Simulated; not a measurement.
With the unnamed program at the PBE+D3(BJ) level (PAW), Rh in the fcc (Cu type) structure (Fm-3m) relaxes to a = 3.793 Å. Rh has 12 nearest neighbours from 2.68 Å (cuboctahedral).

Electronic character: metallic (no gap).

Measured, for comparison: a (Å) 3.794 [static lattice; 0 K; as given in Daniel Mejia-Rodriguez, S. B. Trickey, Physical review. B. (2018), arXiv:1807.09216] against 3.793. The calculation is for a static lattice.

Symmetry was held in the PBE+D3(BJ) relaxation. No spin polarisation was allowed. The pairwise dispersion correction was not fitted to metals. Spin–orbit coupling is left out wherever it is not named.

Potentials: the later of the program's two PAW sets.
